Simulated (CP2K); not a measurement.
# C2H5F (SMILES CCF): RM1

What is the vertical ionisation energy of C2H5F at RM1? Input form: an ASE script.

The calculation is run with CP2K 2026.2.

4 further runs of the same task are left out: 3 that didn't finish, 1 set aside as unsound or not needed.

**The experiment to reproduce.**

NIST CCCBDB quotes, for the gas: dipole moment 1.96 D.

How close the calculation comes is told below.

### 1 The molecule

The species is C2H5F (8 atoms), meant as a singlet with charge 0. SMILES: `CCF`. The coordinates come from a PBE0-D4/def2-TZVP relaxation.

Bond lengths: C1–C2 1.504 Å, C2–F3 1.386 Å, C1–H4 1.093 Å, C1–H5 1.092 Å, C1–H6 1.091 Å, C2–H7 1.094 Å, C2–H8 1.094 Å. Some angles: C1–C2–F3 110.1°, C1–C2–H7 111.6°, C1–C2–H8 111.6°, F3–C2–H7 107.4°, F3–C2–H8 107.4°, C2–C1–H4 109.9°, C2–C1–H5 110.8°, C2–C1–H6 110.8°, H7–C2–H8 108.6°, H4–C1–H5 108.4°.

### 2 Energy and forces at RM1

molecule.xyz reads:

```xyz
8

C     -0.431700     0.566900    -0.264600
C      0.378400    -0.599100     0.230500
F      1.663300    -0.186400     0.546500
H     -1.443900     0.237400    -0.512600
H      0.018600     0.998500    -1.160400
H     -0.500300     1.343000     0.499800
H      0.464000    -1.381500    -0.529800
H     -0.056300    -1.036000     1.134800
```

run.py reads:

```python
import numpy as np
from ase.io import read
from ase.calculators.cp2k import CP2K

atoms = read("molecule.xyz")
atoms.set_cell([15.1, 14.7, 14.3])
atoms.center()
inp = """
&FORCE_EVAL
  METHOD Quickstep
  &DFT
    # Quickstep
    &QS
      METHOD RM1
      EPS_DEFAULT 1.0E-10
      &SE
        &COULOMB
          CUTOFF [angstrom] 50
          RC_RANGE [angstrom] 0
        &END COULOMB
        &EXCHANGE
          CUTOFF [angstrom] 50
          RC_RANGE [angstrom] 0
        &END EXCHANGE
      &END SE
    &END QS
    &POISSON
      PERIODIC NONE
      POISSON_SOLVER ANALYTIC
    &END POISSON
    &SCF
      SCF_GUESS ATOMIC
      EPS_SCF 1.0E-06
      MAX_SCF 150
      &DIAGONALIZATION
        ALGORITHM STANDARD
      &END DIAGONALIZATION
      &MIXING
        METHOD DIRECT_P_MIXING
        ALPHA 0.4
      &END MIXING
    &END SCF
    # extra output
    &PRINT
      &MOMENTS
        PERIODIC F
        REFERENCE COM
        MAX_MOMENT 1
      &END MOMENTS
      &MO ON
        ENERGIES T
        OCCUPATION_NUMBERS T
        NDIGITS 6
        &EACH
          QS_SCF 0
        &END EACH
        ADD_LAST NUMERIC
      &END MO
      &HIRSHFELD OFF
      &END HIRSHFELD
    &END PRINT
  &END DFT
  &SUBSYS
  &END SUBSYS
&END FORCE_EVAL
"""
calc = CP2K(command="cp2k.psmp -s", label="run", inp=inp, basis_set=None, basis_set_file=None, potential_file=None, pseudo_potential=None, xc=None, cutoff=None, max_scf=None, charge=None, uks=False,
            force_eval_method=None, print_level="LOW", poisson_solver=None, stress_tensor=False)
atoms.calc = calc
print("E / eV:", round(atoms.get_potential_energy(), 6))
forces = atoms.get_forces()
print(np.array2string(forces, precision=5, suppress_small=True))
print("largest force / (eV/A): %.4f" % np.linalg.norm(forces, axis=1).max())
```

Launch:

```
OMP_NUM_THREADS=1 python run.py
```

The program printed:

```text
E / eV: -809.569893
[[-0.2201   0.23087 -0.11923]
 [ 2.35347  0.39727  0.65482]
 [-1.59549 -0.51792 -0.39149]
 [-0.24441  0.08745 -0.09452]
 [-0.01921  0.26783 -0.22309]
 [-0.10776  0.32807  0.06176]
 [ 0.03281 -0.47392 -0.31572]
 [-0.1993  -0.31965  0.42747]]
largest force / (eV/A): 2.4750
```

run.out:

```text
CP2K| version string:                                       CP2K version 2026.2
 CP2K| Input file name                                                   run.inp

 GLOBAL| Basis set file name                                           BASIS_SET
 GLOBAL| Potential file name                                           POTENTIAL
 GLOBAL| Coordinate file name                                      __STD_INPUT__
 GLOBAL| Method name                                                        CP2K
 GLOBAL| Project name                                                        run
 GLOBAL| Run type                                                   ENERGY_FORCE
 GLOBAL| FFT library                                                       FFTW3
 GLOBAL| Diagonalization library                                       ScaLAPACK
 GLOBAL| Global print level                                                  LOW
 GLOBAL| Total number of message passing processes                             1
 GLOBAL| Number of threads for this process                                    1
 GLOBAL| CPU model name                                                  UNKNOWN

 GENERATE|  Preliminary Number of Bonds generated:                             0
 GENERATE|  Achieved consistency in connectivity generation.

 *** WARNING in qs_kind_types.F:2264 :: Information provided in the input ***
[... 5 lines left out ...]
 *** WARNING in qs_kind_types.F:2264 :: Information provided in the input ***
[... 73 lines left out ...]
  *** SCF run converged in    16 steps ***
[... 9 lines left out ...]
  Heat of formation [kcal/mol]:                               -57.63304665490027
[... 13 lines left out ...]
 SE_DIPOLE| Moment [a.u.]           0.69631004       0.15647327       0.18519772
[... 1 line left out ...]
 SE_DIPOLE| Derivative [a.u.]       0.00000000       0.00000000       0.00000000
[... 27 lines left out ...]
 -------------------------------------------------------------------------------
```

Run time: 1.2 s. Hardware: 1 thread of Arm Neoverse N1, shared host; peak memory 0.14 GiB.

### 3 The doublet cation

molecule.xyz is that of step 2.

run.py reads:

```python
import numpy as np
from ase.io import read
from ase.calculators.cp2k import CP2K

atoms = read("molecule.xyz")
atoms.set_cell([15.1, 14.7, 14.3])
atoms.center()
inp = """
&FORCE_EVAL
 METHOD QS
 &DFT
  CHARGE 1
  MULTIPLICITY 2
  UNRESTRICTED_KOHN_SHAM T
  &QS
   METHOD RM1
   EPS_DEFAULT 1.0E-10
   &SE
    &COULOMB
     CUTOFF [angstrom] 50
     RC_RANGE [angstrom] 0
    &END COULOMB
    &EXCHANGE
     CUTOFF [angstrom] 50
     RC_RANGE [angstrom] 0
    &END EXCHANGE
   &END SE
  &END QS
  &POISSON
   PERIODIC NONE
   POISSON_SOLVER ANALYTIC
  &END POISSON
  &SCF
   SCF_GUESS ATOMIC
   EPS_SCF 1.0E-06
   MAX_SCF 100
   ADDED_MOS 4
   &DIAGONALIZATION
    ALGORITHM STANDARD
   &END DIAGONALIZATION
   &MIXING
    METHOD DIRECT_P_MIXING
    ALPHA 0.4
   &END MIXING
  &END SCF
  &PRINT
   &MOMENTS
    PERIODIC F
    REFERENCE COM
    MAX_MOMENT 1
   &END MOMENTS
   &MO ON
    ENERGIES T
    OCCUPATION_NUMBERS T
    NDIGITS 6
    &EACH
     QS_SCF 0
    &END EACH
    ADD_LAST NUMERIC
   &END MO
   &HIRSHFELD OFF
   &END HIRSHFELD
  &END PRINT
 &END DFT
 # structure
 &SUBSYS
 &END SUBSYS
&END FORCE_EVAL
"""
calculator = CP2K(command="cp2k.psmp -s", label="molecule", inp=inp, basis_set=None, basis_set_file=None, potential_file=None, pseudo_potential=None, xc=None, cutoff=None, max_scf=None, charge=None, uks=False,
            force_eval_method=None, print_level="LOW", poisson_solver=None, stress_tensor=False)
atoms.calc = calculator
e = atoms.get_potential_energy()
f = atoms.get_forces()
print(f"energy = {e:.6f} eV")
print("forces (eV/angstrom):")
for s, v in zip(atoms.get_chemical_symbols(), f):
    print(f"{s:2s} {v[0]:10.5f} {v[1]:10.5f} {v[2]:10.5f}")
```

Launch:

```
OMP_NUM_THREADS=1 python run.py
```

The program printed:

```text
energy = -797.935000 eV
forces (eV/angstrom):
C     0.11623   -2.75791    0.60806
C     4.27387    5.54661    0.18362
F    -3.51612   -1.43480   -0.80118
H    -0.51729    0.09236   -0.18090
H     0.37276    0.94637   -0.61468
H     0.07951    1.14257    0.32384
H    -0.09228   -1.97501   -0.75781
H    -0.71669   -1.56018    1.23905
```

molecule.out:

```text
CP2K| version string:                                       CP2K version 2026.2
 CP2K| Input file name                                              molecule.inp

 GLOBAL| Basis set file name                                           BASIS_SET
 GLOBAL| Potential file name                                           POTENTIAL
 GLOBAL| Coordinate file name                                      __STD_INPUT__
 GLOBAL| Method name                                                        CP2K
 GLOBAL| Project name                                                   molecule
 GLOBAL| Run type                                                   ENERGY_FORCE
 GLOBAL| FFT library                                                       FFTW3
 GLOBAL| Diagonalization library                                       ScaLAPACK
 GLOBAL| Global print level                                                  LOW
 GLOBAL| Total number of message passing processes                             1
 GLOBAL| Number of threads for this process                                    1
 GLOBAL| CPU model name                                                  UNKNOWN

 GENERATE|  Preliminary Number of Bonds generated:                             0
 GENERATE|  Achieved consistency in connectivity generation.

 *** WARNING in qs_kind_types.F:2264 :: Information provided in the input ***
[... 5 lines left out ...]
 *** WARNING in qs_kind_types.F:2264 :: Information provided in the input ***
[... 86 lines left out ...]
  *** SCF run converged in    20 steps ***
[... 9 lines left out ...]
  Heat of formation [kcal/mol]:                               210.67400256498297
[... 26 lines left out ...]
 SE_DIPOLE| Moment [a.u.]           1.41579787       0.50676338       0.33731975
[... 1 line left out ...]
 SE_DIPOLE| Derivative [a.u.]       0.00000000       0.00000000       0.00000000
[... 27 lines left out ...]
 -------------------------------------------------------------------------------
```

Run time: 1.2 s. Hardware: 1 thread of Arm Neoverse N1, shared host; peak memory 0.14 GiB.

### 4 Results

Level: RM1.

| quantity | value |
| --- | --- |
| singlet C2H5F: total energy | -29.75115 Eh |
| singlet C2H5F: dipole moment | 1.87 D |
| singlet C2H5F: HOMO energy | -11.85 eV |
| singlet C2H5F: heat of formation | -57.6 kcal/mol |
| doublet cation: total energy | -29.32357 Eh |
| doublet cation: HOMO energy (highest over α and β) | -19.32 eV |
| doublet cation: LUMO energy (lowest over α and β) | -11.41 eV |
| doublet cation: heat of formation | 210.7 kcal/mol |
| vertical ionisation energy (to the doublet cation) | 11.635 eV |

**Reading.** Removing an electron at fixed nuclei costs 11.63 eV (268 kcal/mol). The measured dipole moment is 1.96 D (NIST CCCBDB); the computed value is 0.09 D (4 %) too low.
